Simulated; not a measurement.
# BSiNH (sextet): inputs that go wrong

3 inputs are run for BSiNH (sextet) as typed; the log has to tell whether the result can be used and what must change.

The runs use an electronic-structure code, Gaussian basis; the settings change from run to run.

23 further runs of the same task are left out: 12 that didn't finish, 11 set aside as unsound or not needed.

## Step 1: The geometry

The geometry is a PBE0/def2-TZVP stationary point (not a proven minimum) of the parent state, kept for this charge and spin.

4 atoms, charge 0, spin multiplicity 6.

Atoms are counted from 1 here; the program's logs count them from 0.

Bond lengths: N1–B2 1.323 Å, B2–Si3 1.932 Å, Si3–H4 1.485 Å. Angles: N1–B2–Si3 176.5°, B2–Si3–H4 121.5°.

Geometry (Å):

```
N     0.0000    0.0517    2.0353
B     0.0000    0.0445    0.7124
Si    0.0000   -0.0834   -1.2149
H     0.0000    1.1287   -2.0727
```

## Step 2: Input 1

in.yaml

```yaml
crystal:
  periodic: [false, false, false]
  atoms:
    - {symbol: N, position_ang: [0.000000, 0.051693, 2.035342]}
    - {symbol: B, position_ang: [0.000000, 0.044493, 0.712376]}
    - {symbol: Si, position_ang: [0.000000, -0.083412, -1.214889]}
    - {symbol: H, position_ang: [0.000000, 1.128664, -2.072682]}
basis:
  gaussian: {orbitals: STO-3G}
magnetization: {spin_polarized: false, initial_magnetization: 5}
correlation: {active_space: {window: {electrons: 7, orbitals: 7}, places: [1, 2]}}
scf: {lower_state_search: off}
```

The run is started by

```console
$ dft run in.yaml --threads 1 --pin off --events-out ev --progress --plain --max-ram 2393MiB
```

Log:

```text
Error: invalid value for `correlation.active_space`: name one of window, places and ras
```

Run time: 0.03 s. Hardware: 1 thread of Arm Neoverse V2, shared host.

Diagnosis: The run was refused. The active space is defined twice. Fix: keep one definition.

## Step 3: Input 2

in.yaml

```yaml
crystal:
  periodic: [false, false, false]
  atoms:
    - {symbol: N, position_ang: [0.000000, 0.051693, 2.035342]}
    - {symbol: B, position_ang: [0.000000, 0.044493, 0.712376]}
    - {symbol: Si, position_ang: [0.000000, -0.083412, -1.214889]}
    - {symbol: H, position_ang: [0.000000, 1.128664, -2.072682]}
basis:
  gaussian: {orbitals: cc-pVDZ}
magnetization: {spin_polarized: true, initial_magnetization: 5}
correlation: {method: bccd, electrons: outside_noble_gas}
scf: {max_iter: 3}
output: {forces: true}
```

Launched as before.

Log:

```text
Error: invalid value for `basis.gaussian`: such a run doesn't read scf.max_iter; remove what it names
```

Wall time 0.03 s (1 thread of Arm Neoverse V2, shared host).

Diagnosis: The run was refused. The input holds a key that the program doesn't read here. Cure: remove it or spell it as the reference does.

## Step 4: Input 3

in.yaml

```yaml
crystal:
  periodic: [false, false, false]
  atoms:
    - {symbol: N, position_ang: [0.000000, 0.051693, 2.035342]}
    - {symbol: B, position_ang: [0.000000, 0.044493, 0.712376]}
    - {symbol: Si, position_ang: [0.000000, -0.083412, -1.214889]}
    - {symbol: H, position_ang: [0.000000, 1.128664, -2.072682]}
basis:
  gaussian: {orbitals: cc-pVDZ}
magnetization: {spin_polarized: false, initial_magnetization: 5}
correlation: {active_space: {ras: {orbitals: [4, 5, 35], electrons: 14, max_holes: 2, max_particles: 2}, fixed_orbitals: true}}
accuracy: high
```

The command is unchanged.

Log:

```text
Functional definition: HF
  name "HF"
  cite "Fock, Z. Phys. 61, 126 (1930) doi:10.1007/BF01340294"
  parent pbe
  exchange = exact_x
  correlation = 0
1052 factors; integrals over basis functions are off by at most 3.2e-9 eV
mean field evaluation 1: about -10022.2411 eV, gradient 1.3e1 eV
mean field evaluation 2: about -10022.3322 eV, gradient 1.3e1 eV
mean field evaluation 4: about -10024.3738 eV, gradient 2.1e0 eV
mean field evaluation 8: about -10024.4895 eV, gradient 5.4e-1 eV
mean field evaluation 16: about -10024.5090 eV, gradient 2.0e-4 eV
mean field evaluation 32: about -10024.3706 eV, gradient 2.7e0 eV
mean field evaluation 64: about -10023.4209 eV, gradient 1.4e-2 eV
mean field -10024.50899886 eV, -368.3939108518 hartree, gradient 4.1e-8 eV, S^2 8.750000; 7 other end points of the search recorded, 0 dependent functions left out
reference -10024.50899886 eV, -368.3939108518 hartree; 16, 11 occupied and 35, 40 virtual orbitals, 1052 factors
Error: 14 electrons in 44 orbitals form no window around the highest filled level of the reference
```

Wall time 1.2 s (1 thread of Arm Neoverse V2, shared host).

What is wrong: The run stopped with an error. The electron count of the restricted space is wrong. Cure: count the correlated electrons again.

## Step 5: How the runs ended

```tsv
input	level	ended	cause	time
1	CASSCF(7,7)/STO-3G	refused	the active space is defined twice	0.03 s
2	BCCD on UHF/cc-pVDZ	refused	the input holds a key that the program doesn't read here	0.03 s
3	CISD/cc-pVDZ	stopped by an error	the electron count of the restricted space is wrong	1.2 s
```

2 refused, 1 stopped by an error.
